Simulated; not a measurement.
# C2H3Cl: a spread of methods and bases

How do the results and run time of C2H3Cl respond when the settings are drawn wide?

Program: an electronic-structure code, Gaussian basis. Level of theory: the settings change from run to run. These are calculated values, not measurements.

### Step 1. The geometry

An earlier PBE0-D4 in a triple-zeta def2 set relaxation fixed the geometry.

6 atoms, charge 0, spin multiplicity 1.

Atoms are counted from 1 here; the program's logs count them from 0.

Bond lengths: C1–C2 1.320 Å, C1–H4 1.083 Å, C1–H5 1.083 Å, C2–Cl3 1.721 Å, C2–H6 1.083 Å. Angles: C2–C1–H4 122.2°, C2–C1–H5 119.4°, H4–C1–H5 118.4°, C1–C2–Cl3 123.5°, C1–C2–H6 123.6°, Cl3–C2–H6 112.9°.

As a file:

```xyz
6
charge 0, multiplicity 1
C    -0.45512    0.19124   -0.54673
C     0.38562   -0.02220    0.44796
Cl    0.90485   -1.59004    0.93193
H    -0.87660   -0.61850   -1.12860
H    -0.73804    1.20671   -0.79582
H     0.82118    0.76878    1.04505
```

### Step 2. r2SCAN50/6-31++G**

Set apart from the defaults: charge -1, multiplicity 2, density fitting with cc-pVTZ-jkfit, the search for lower states set to light.

File in.yaml:

```yaml
crystal:
  periodic: [false, false, false]
  atoms:
    - {symbol: C, position_ang: [-0.455118, 0.191238, -0.546725]}
    - {symbol: C, position_ang: [0.385624, -0.022196, 0.447963]}
    - {symbol: Cl, position_ang: [0.904852, -1.590036, 0.931928]}
    - {symbol: H, position_ang: [-0.876596, -0.618495, -1.128597]}
    - {symbol: H, position_ang: [-0.738037, 1.206707, -0.795823]}
    - {symbol: H, position_ang: [0.821177, 0.768781, 1.045054]}
basis:
  gaussian: {orbitals: "6-31++G**", fitting: {mean_field: cc-pVTZ-jkfit}}
total_charge: -1
magnetization: {spin_polarized: true, initial_magnetization: 1}
hamiltonian: {xc: {name: r2SCAN50}}
scf: {lower_state_search: light}
output: {forces: true}
```

Command:

```console
dft run in.yaml --threads 4 --pin off --events-out ev --progress --plain --max-ram 10444MiB
```

Log, cut to the lines that bear on the results:

```text
Functional definition: r2SCAN50
  name "r2SCAN50"
  cite "Bursch, Neugebauer, Ehlert & Grimme, J. Chem. Phys. 156, 134105 (2022) doi:10.1063/5.0086040"
  cite "Furness, Kaplan, Ning, Perdew & Sun, J. Phys. Chem. Lett. 11, 8208 (2020) doi:10.1021/acs.jpclett.0c02405"
  cite "Furness, Kaplan, Ning, Perdew & Sun, J. Phys. Chem. Lett. 11, 9248 (2020) doi:10.1021/acs.jpclett.0c03077"
  parent r2scan
[...]
369 factors; integrals over basis functions are off by at most 3.1e-1 eV
[...]
mean field -14641.02919281 eV, -538.0478987898 hartree, gradient 7.2e-7 eV, S^2 0.750081; 6 other end points of the search recorded, 0 dependent functions left out
[...]
reference -14641.02920666 eV, -538.0478992987 hartree; 17, 16 occupied and 62, 63 virtual orbitals, 369 factors
Total energy: -14641.02920666 eV, -538.0478992987 hartree
Atom 0 at    -0.455118     0.191238    -0.546725 Å, force     0.060374    -0.216243     0.053102 eV/Å
Atom 1 at     0.385624    -0.022196     0.447963 Å, force    -0.162482     0.620947    -0.139783 eV/Å
Atom 2 at     0.904852    -1.590036     0.931928 Å, force     0.042169    -0.287459     0.024803 eV/Å
Atom 3 at    -0.876596    -0.618495    -1.128597 Å, force     0.074542     0.163860     0.104865 eV/Å
Atom 4 at    -0.738037     1.206707    -0.795823 Å, force     0.079551    -0.142587     0.083039 eV/Å
Atom 5 at     0.821177     0.768781     1.045054 Å, force    -0.094155    -0.138518    -0.126026 eV/Å
Dipole moment:     0.325103    -2.469560     0.168048 e Å
```

It took 4.2 s on 4 threads of Intel Xeon Platinum 8488C, shared host.

Largest force 0.657 eV/Å, ⟨S²⟩ 0.750.

### Step 3. r2SCAN/cc-pVTZ-DK

This run has a grid of angular degree 47, D3(BJ) with three-body dispersion.

Edit in.yaml of step 2 so:

```diff
@@ -10,7 +10,4 @@
 basis:
-  gaussian: {orbitals: "6-31++G**", fitting: {mean_field: cc-pVTZ-jkfit}}
-total_charge: -1
-magnetization: {spin_polarized: true, initial_magnetization: 1}
-hamiltonian: {xc: {name: r2SCAN50}}
-scf: {lower_state_search: light}
+  gaussian: {orbitals: cc-pVTZ-DK, final_grid: {core_spheres: 20, valence_spheres: 16, degree: 47}}
+hamiltonian: {xc: {name: r2SCAN}, dispersion: d3bjatm}
 output: {forces: true}
```

Same command.

Log, cut to the lines that bear on the results:

```text
Functional definition: r2SCAN
  name "r2SCAN"
  cite "Furness, Kaplan, Ning, Perdew & Sun, J. Phys. Chem. Lett. 11, 8208 (2020) doi:10.1021/acs.jpclett.0c02405"
  cite "Furness, Kaplan, Ning, Perdew & Sun, J. Phys. Chem. Lett. 11, 9248 (2020) doi:10.1021/acs.jpclett.0c03077"
  parent r2scan
[...]
788 factors; their error is unknown
[...]
mean field -14683.33647191 eV, -539.6026626198 hartree, gradient 1.3e-5 eV, S^2 0.000000; 0 other end points of the search recorded, 0 dependent functions left out
[...]
reference -14683.33648009 eV, -539.6026629204 hartree; 16, 16 occupied and 120, 120 virtual orbitals, 788 factors
Total energy: -14683.36204433 eV, -539.6036023890 hartree
Relativity: scalar
Atom 0 at    -0.455118     0.191238    -0.546725 Å, force    -0.132138     0.006303    -0.158888 eV/Å
Atom 1 at     0.385624    -0.022196     0.447963 Å, force    -0.003907     0.328565     0.024972 eV/Å
Atom 2 at     0.904852    -1.590036     0.931928 Å, force     0.104735    -0.297020     0.099392 eV/Å
Atom 3 at    -0.876596    -0.618495    -1.128597 Å, force     0.012961     0.023859     0.017875 eV/Å
Atom 4 at    -0.738037     1.206707    -0.795823 Å, force     0.015932    -0.024284     0.017036 eV/Å
Atom 5 at     0.821177     0.768781     1.045054 Å, force     0.002417    -0.037423    -0.000387 eV/Å
Dipole moment:    -0.092108     0.257032    -0.087780 e Å
```

Wall time 1.1 s (4 threads of Intel Xeon Platinum 8488C, shared host).

Largest force 0.330 eV/Å, dipole 1.38 D.

### Step 4. B97/aug-cc-pVTZ

Options: unrestricted orbitals, high accuracy.

Edit in.yaml of step 3 so:

```diff
@@ -10,4 +10,6 @@
 basis:
-  gaussian: {orbitals: cc-pVTZ-DK, final_grid: {core_spheres: 20, valence_spheres: 16, degree: 47}}
-hamiltonian: {xc: {name: r2SCAN}, dispersion: d3bjatm}
+  gaussian: {orbitals: aug-cc-pVTZ}
+magnetization: {spin_polarized: true, initial_magnetization: 0}
+hamiltonian: {xc: {name: B97}}
+accuracy: high
 output: {forces: true}
```

The command is unchanged.

Log, cut to the lines that bear on the results:

```text
Functional definition: B97
  name "B97"
  cite "Becke, J. Chem. Phys. 107, 8554 (1997) doi:10.1063/1.475007"
[...]
      + integral(e_c_pw_opposite_spin*poly(b97_u_opposite, cos0, cos1, cos2))
3131 factors; integrals over basis functions are off by at most 3.5e-9 eV
[...]
mean field -14643.84768756 eV, -538.1514765613 hartree, gradient 2.8e-8 eV, S^2 0.000000; 0 other end points of the search recorded, 0 dependent functions left out
[...]
reference -14643.84769087 eV, -538.1514766830 hartree; 16, 16 occupied and 195, 195 virtual orbitals, 3131 factors
Total energy: -14643.84769087 eV, -538.1514766830 hartree
Atom 0 at    -0.455118     0.191238    -0.546725 Å, force    -0.198266     0.051849    -0.234517 eV/Å
Atom 1 at     0.385624    -0.022196     0.447963 Å, force     0.023714     0.477254     0.071784 eV/Å
Atom 2 at     0.904852    -1.590036     0.931928 Å, force     0.193876    -0.540843     0.184780 eV/Å
Atom 3 at    -0.876596    -0.618495    -1.128597 Å, force    -0.014204     0.006936    -0.016425 eV/Å
Atom 4 at    -0.738037     1.206707    -0.795823 Å, force    -0.008152     0.009210    -0.008973 eV/Å
Atom 5 at     0.821177     0.768781     1.045054 Å, force     0.003031    -0.004405     0.003350 eV/Å
Dipole moment:    -0.097411     0.259563    -0.093947 e Å
```

It took 17 s on 4 threads of Intel Xeon Platinum 8488C, shared host; peak memory 1.6 GiB.

Largest force 0.604 eV/Å, dipole 1.41 D, ⟨S²⟩ 0.000.

### Step 5. LC-wPBE/def2-SVP

Options: charge +1, multiplicity 2, atoms shaken by 0.15 Å.

File in.yaml:

```yaml
crystal:
  periodic: [false, false, false]
  atoms:
    - {symbol: C, position_ang: [-0.278342, 0.238485, -0.537852]}
    - {symbol: C, position_ang: [0.513462, -0.002480, 0.573091]}
    - {symbol: Cl, position_ang: [0.906571, -1.579326, 0.778546]}
    - {symbol: H, position_ang: [-0.847923, -0.576161, -1.074388]}
    - {symbol: H, position_ang: [-0.893776, 1.277430, -0.967995]}
    - {symbol: H, position_ang: [0.708643, 0.995693, 0.924194]}
basis:
  gaussian: {orbitals: def2-SVP}
total_charge: 1
magnetization: {spin_polarized: true, initial_magnetization: 1}
hamiltonian: {xc: {name: LC-wPBE}}
output: {forces: true}
```

The command is unchanged.

Log, cut to the lines that bear on the results:

```text
Functional definition: LC-wPBE
  name "LC-wPBE"
  cite "Vydrov & Scuseria, J. Chem. Phys. 125, 234109 (2006) doi:10.1063/1.2409292"
  cite "Heyd & Scuseria, J. Chem. Phys. 120, 7274 (2004) doi:10.1063/1.1668634"
  cite "Ernzerhof & Perdew, J. Chem. Phys. 109, 3313 (1998) doi:10.1063/1.476928"
  cite "Perdew, Burke & Ernzerhof, Phys. Rev. Lett. 77, 3865 (1996) doi:10.1103/PhysRevLett.77.3865"
  parent pbe
[...]
685 factors; their error is unknown
207 factors; integrals over basis functions are off by at most 2.8e-5 eV
[...]
mean field -14623.02886568 eV, -537.3863989688 hartree, gradient 2.9e-5 eV, S^2 0.759803; 0 other end points of the search recorded, 0 dependent functions left out
[...]
reference -14623.02886568 eV, -537.3863989689 hartree; 16, 15 occupied and 45, 46 virtual orbitals, 685 factors
Total energy: -14623.02886568 eV, -537.3863989689 hartree
Atom 0 at    -0.278342     0.238485    -0.537852 Å, force    -5.174280     1.550468    -3.124250 eV/Å
Atom 1 at     0.513462    -0.002480     0.573091 Å, force    -0.818966    -0.047731    -2.417450 eV/Å
Atom 2 at     0.906571    -1.579326     0.778546 Å, force     0.506809     0.807581     1.018399 eV/Å
Atom 3 at    -0.847923    -0.576161    -1.074388 Å, force     1.167013     0.164097     0.412586 eV/Å
Atom 4 at    -0.893776     1.277430    -0.967995 Å, force     2.769666    -2.491815     1.815459 eV/Å
Atom 5 at     0.708643     0.995693     0.924194 Å, force     1.549758     0.017400     2.295256 eV/Å
Dipole moment:    -0.350772     0.605189    -0.308242 e Å
```

It took 0.65 s on 4 threads of Intel Xeon Platinum 8488C, shared host.

Largest force 6.240 eV/Å, ⟨S²⟩ 0.760.

### Step 6. rPW86-PBE/STO-3G

This run has rVV10 dispersion.

File in.yaml:

```yaml
crystal:
  periodic: [false, false, false]
  atoms:
    - {symbol: C, position_ang: [-0.455118, 0.191238, -0.546725]}
    - {symbol: C, position_ang: [0.385624, -0.022196, 0.447963]}
    - {symbol: Cl, position_ang: [0.904852, -1.590036, 0.931928]}
    - {symbol: H, position_ang: [-0.876596, -0.618495, -1.128597]}
    - {symbol: H, position_ang: [-0.738037, 1.206707, -0.795823]}
    - {symbol: H, position_ang: [0.821177, 0.768781, 1.045054]}
basis:
  gaussian: {orbitals: STO-3G}
hamiltonian: {xc: {name: rPW86-PBE}, dispersion: rvv10}
```

Launched as before.

Log:

```text
Functional definition: rPW86-PBE+rVV10
  name "rPW86-PBE+rVV10"
  cite "Murray, Lee & Langreth, J. Chem. Theory Comput. 5, 2754 (2009) doi:10.1021/ct900365q"
  cite "Perdew, Burke & Ernzerhof, Phys. Rev. Lett. 77, 3865 (1996) doi:10.1103/PhysRevLett.77.3865"
  cite "Vydrov & Van Voorhis, J. Chem. Phys. 133, 244103 (2010) doi:10.1063/1.3521275"
  cite "Sabatini, Gorni & de Gironcoli, Phys. Rev. B 87, 041108(R) (2013) doi:10.1103/PhysRevB.87.041108"
  parent "pbe"
  exchange = rpw86_x
  correlation = pbe_c + rvv10(6.3, 0.0093)
273 factors; integrals over basis functions are off by at most 4.1e-5 eV
mean field evaluation 1: about -14492.4988 eV, gradient 1.3e1 eV
mean field evaluation 2: about -14490.7753 eV, gradient 2.8e1 eV
mean field evaluation 4: about -14493.0211 eV, gradient 3.9e-1 eV
mean field evaluation 8: about -14492.9577 eV, gradient 1.9e-3 eV
mean field -14492.95767922 eV, -532.6063710317 hartree, gradient 1.3e-5 eV, S^2 0.000000; 0 other end points of the search recorded, 0 dependent functions left out
reference -14492.95773303 eV, -532.6063730092 hartree; 16, 16 occupied and 6, 6 virtual orbitals, 273 factors
Total energy: -14492.95773303 eV, -532.6063730092 hartree
```

Wall time 0.45 s (4 threads of Intel Xeon Platinum 8488C, shared host).

### Step 7. HSE06/6-31++G**

This run has relativity set to none.

Edit in.yaml of step 6 so:

```diff
@@ -10,3 +10,4 @@
 basis:
-  gaussian: {orbitals: STO-3G}
-hamiltonian: {xc: {name: rPW86-PBE}, dispersion: rvv10}
+  gaussian: {orbitals: "6-31++G**"}
+hamiltonian: {xc: {name: HSE06}, pseudopotentials: {relativity: none}}
+output: {forces: true}
```

Launched as before.

Log, cut to the lines that bear on the results:

```text
Functional definition: HSE06
  name "HSE06"
  cite "Heyd, Scuseria & Ernzerhof, J. Chem. Phys. 118, 8207 (2003) doi:10.1063/1.1564060"
  cite "Krukau, Vydrov, Izmaylov & Scuseria, J. Chem. Phys. 125, 224106 (2006) doi:10.1063/1.2404663"
  cite "Heyd & Scuseria, J. Chem. Phys. 120, 7274 (2004) doi:10.1063/1.1668634"
  cite "Ernzerhof & Perdew, J. Chem. Phys. 109, 3313 (1998) doi:10.1063/1.476928"
  cite "Perdew, Burke & Ernzerhof, Phys. Rev. Lett. 77, 3865 (1996) doi:10.1103/PhysRevLett.77.3865"
  parent pbe
[...]
  # The whole range is PBE's own exchange, as in plane waves. The composition of these papers is wPBEh.
[...]
707 factors; integrals over basis functions are off by at most 8.6e-4 eV
87 factors; integrals over basis functions are off by at most 1.4e-6 eV
[...]
mean field -14637.43867254 eV, -537.9159496037 hartree, gradient 1.8e-5 eV, S^2 0.000000; 0 other end points of the search recorded, 0 dependent functions left out
[...]
reference -14637.43873854 eV, -537.9159520291 hartree; 16, 16 occupied and 63, 63 virtual orbitals, 707 factors
Total energy: -14637.43873854 eV, -537.9159520291 hartree
Atom 0 at    -0.455118     0.191238    -0.546725 Å, force    -0.279892     0.078552    -0.330545 eV/Å
Atom 1 at     0.385624    -0.022196     0.447963 Å, force     0.202234     0.112772     0.254023 eV/Å
Atom 2 at     0.904852    -1.590036     0.931928 Å, force     0.105929    -0.275809     0.102759 eV/Å
Atom 3 at    -0.876596    -0.618495    -1.128597 Å, force    -0.045937    -0.058928    -0.060677 eV/Å
Atom 4 at    -0.738037     1.206707    -0.795823 Å, force    -0.022192     0.078094    -0.019656 eV/Å
Atom 5 at     0.821177     0.768781     1.045054 Å, force     0.039858     0.065318     0.054096 eV/Å
Dipole moment:    -0.104735     0.278702    -0.101045 e Å
```

Wall time 0.6 s (4 threads of Intel Xeon Platinum 8488C, shared host).

Largest force 0.440 eV/Å, dipole 1.51 D.

### Step 8. rPW86-PBE/x2c-TZVPPall

Set apart from the defaults: a point charge of -1.00 e beside it.

Edit in.yaml of step 7 so:

```diff
@@ -10,4 +10,4 @@
 basis:
-  gaussian: {orbitals: "6-31++G**"}
-hamiltonian: {xc: {name: HSE06}, pseudopotentials: {relativity: none}}
+  gaussian: {orbitals: x2c-TZVPPall, point_charges: [{charge: -1.00, position_ang: [4.885, 0.530, 0.277]}]}
+hamiltonian: {xc: {name: rPW86-PBE}}
 output: {forces: true}
```

Same command.

Log, cut to the lines that bear on the results:

```text
Functional definition: rPW86-PBE
  name "rPW86-PBE"
  cite "Murray, Lee & Langreth, J. Chem. Theory Comput. 5, 2754 (2009) doi:10.1021/ct900365q"
  cite "Perdew, Burke & Ernzerhof, Phys. Rev. Lett. 77, 3865 (1996) doi:10.1103/PhysRevLett.77.3865"
  parent pbe
[...]
834 factors; their error is unknown
[...]
mean field -14701.21538247 eV, -540.2597004643 hartree, gradient 1.5e-5 eV, S^2 0.000000; 0 other end points of the search recorded, 0 dependent functions left out
[...]
reference -14701.21546802 eV, -540.2597036081 hartree; 16, 16 occupied and 130, 130 virtual orbitals, 834 factors
Total energy: -14701.21546802 eV, -540.2597036081 hartree
Relativity: scalar
Atom 0 at    -0.455118     0.191238    -0.546725 Å, force    -0.411036     0.119108    -0.363994 eV/Å
Atom 1 at     0.385624    -0.022196     0.447963 Å, force     0.230165     0.188217     0.366113 eV/Å
Atom 2 at     0.904852    -1.590036     0.931928 Å, force     0.119867    -0.410529     0.143978 eV/Å
Atom 3 at    -0.876596    -0.618495    -1.128597 Å, force    -0.032377    -0.063241    -0.093538 eV/Å
Atom 4 at    -0.738037     1.206707    -0.795823 Å, force    -0.017949     0.096597    -0.063253 eV/Å
Atom 5 at     0.821177     0.768781     1.045054 Å, force     0.158008     0.037272    -0.006033 eV/Å
Dipole moment:     0.109120     0.246671    -0.029489 e Å
```

It took 1.1 s on 4 threads of Intel Xeon Platinum 8488C, shared host.

Largest force 0.562 eV/Å, dipole 1.30 D.

### Step 9. SPW92/aug-cc-pVDZ

Edit in.yaml of step 8 so:

```diff
@@ -10,4 +10,4 @@
 basis:
-  gaussian: {orbitals: x2c-TZVPPall, point_charges: [{charge: -1.00, position_ang: [4.885, 0.530, 0.277]}]}
-hamiltonian: {xc: {name: rPW86-PBE}}
+  gaussian: {orbitals: aug-cc-pVDZ}
+hamiltonian: {xc: {name: SPW92}}
 output: {forces: true}
```

Same command.

Log, cut to the lines that bear on the results:

```text
Functional definition: SPW92
  name "SPW92"
  cite "Dirac, Proc. Camb. Phil. Soc. 26, 376 (1930) doi:10.1017/S0305004100016108"
  cite "Slater, Phys. Rev. 81, 385 (1951) doi:10.1103/PhysRev.81.385"
  cite "Perdew & Wang, Phys. Rev. B 45, 13244 (1992) doi:10.1103/PhysRevB.45.13244"
[...]
981 factors; their error is unknown
[...]
mean field -14584.41905445 eV, -535.9675145768 hartree, gradient 2.1e-5 eV, S^2 0.000000; 0 other end points of the search recorded, 0 dependent functions left out
[...]
reference -14584.41912406 eV, -535.9675171350 hartree; 16, 16 occupied and 84, 84 virtual orbitals, 981 factors
Total energy: -14584.41912406 eV, -535.9675171350 hartree
Atom 0 at    -0.455118     0.191238    -0.546725 Å, force    -0.100020    -0.014724    -0.122032 eV/Å
Atom 1 at     0.385624    -0.022196     0.447963 Å, force     0.128040    -0.333540     0.124058 eV/Å
Atom 2 at     0.904852    -1.590036     0.931928 Å, force     0.072582    -0.212334     0.068297 eV/Å
Atom 3 at    -0.876596    -0.618495    -1.128597 Å, force    -0.243288    -0.481799    -0.337107 eV/Å
Atom 4 at    -0.738037     1.206707    -0.795823 Å, force    -0.151576     0.582265    -0.129965 eV/Å
Atom 5 at     0.821177     0.768781     1.045054 Å, force     0.294262     0.460133     0.396749 eV/Å
Dipole moment:    -0.091196     0.251824    -0.087153 e Å
```

It took 0.4 s on 4 threads of Intel Xeon Platinum 8488C, shared host.

Largest force 0.675 eV/Å, dipole 1.35 D.

### Step 10. wB97/def2-SVP

Set apart from the defaults: charge -1, multiplicity 2, high accuracy.

Edit in.yaml of step 9 so:

```diff
@@ -10,4 +10,6 @@
 basis:
-  gaussian: {orbitals: aug-cc-pVDZ}
-hamiltonian: {xc: {name: SPW92}}
-output: {forces: true}
+  gaussian: {orbitals: def2-SVP}
+total_charge: -1
+magnetization: {spin_polarized: true, initial_magnetization: 1}
+hamiltonian: {xc: {name: wB97}}
+accuracy: high
```

Launched as before.

Log, cut to the lines that bear on the results:

```text
Functional definition: wB97
  name "wB97"
  cite "Chai & Head-Gordon, J. Chem. Phys. 128, 084106 (2008) doi:10.1063/1.2834918"
  cite "Becke, J. Chem. Phys. 107, 8554 (1997) doi:10.1063/1.475007"
[...]
  # The coefficients of nought are those of the uniform gas.
[...]
      + integral(e_c_pw_opposite_spin*poly(b97_u_opposite, 1, cos1, cos2, cos3, cos4))
1359 factors; integrals over basis functions are off by at most 3.7e-9 eV
356 factors; integrals over basis functions are off by at most 2.7e-9 eV
[...]
mean field -14636.41759911 eV, -537.8784258469 hartree, gradient 2.2e-8 eV, S^2 0.753849; 0 other end points of the search recorded, 0 dependent functions left out
reference -14636.41759844 eV, -537.8784258226 hartree; 17, 16 occupied and 44, 45 virtual orbitals, 1359 factors
Total energy: -14636.41759844 eV, -537.8784258226 hartree
```

It took 4.4 s on 4 threads of Intel Xeon Platinum 8488C, shared host; peak memory 0.47 GiB.

⟨S²⟩ 0.754.

### Step 11. All runs side by side

| level | charge | multiplicity | geometry | functions | energy (eV) | time |
| --- | --- | --- | --- | --- | --- | --- |
| r2SCAN50/6-31++G** | -1 | 2 | relaxed | 79 | -14641.029 | 4.2 s |
| r2SCAN/cc-pVTZ-DK | 0 | 1 | relaxed | 136 | -14683.362 | 1.1 s |
| B97/aug-cc-pVTZ | 0 | 1 | relaxed | 211 | -14643.848 | 17 s |
| LC-wPBE/def2-SVP | 1 | 2 | shaken | 61 | -14623.029 | 0.65 s |
| rPW86-PBE/STO-3G | 0 | 1 | relaxed | 22 | -14492.958 | 0.45 s |
| HSE06/6-31++G** | 0 | 1 | relaxed | 79 | -14637.439 | 0.6 s |
| rPW86-PBE/x2c-TZVPPall | 0 | 1 | relaxed, point charge | 146 | -14701.215 | 1.1 s |
| SPW92/aug-cc-pVDZ | 0 | 1 | relaxed | 100 | -14584.419 | 0.4 s |
| wB97/def2-SVP | -1 | 2 | relaxed | 61 | -14636.418 | 4.4 s |

### Step 12. What came out

```
                                         quantity                     value
                                             runs                         9
                                         quickest  SPW92/aug-cc-pVDZ, 0.4 s
                                          slowest     B97/aug-cc-pVTZ, 17 s
spread of total energies, same state and geometry                  190.4 eV
                  dipole, same state and geometry            1.35 to 1.51 D
```

In words: B97/aug-cc-pVTZ took 43 times as long as SPW92/aug-cc-pVDZ. The jobs differ in tasks and options as well as level. The totals spread over 190 eV; they can't be compared across methods or bases. Some of these runs are scalar-relativistic and others not, which shifts the totals of all-electron atoms past neon by eV; core potentials, where a basis has them, take the core out of the total altogether. At the PBE0-D4/def2-TZVP geometry and in the same state, runs without warnings or point charges leave forces up to 0.68 eV/Å (SPW92/aug-cc-pVDZ). At that geometry and state the dipole changes by 12 % between the lowest and highest value.
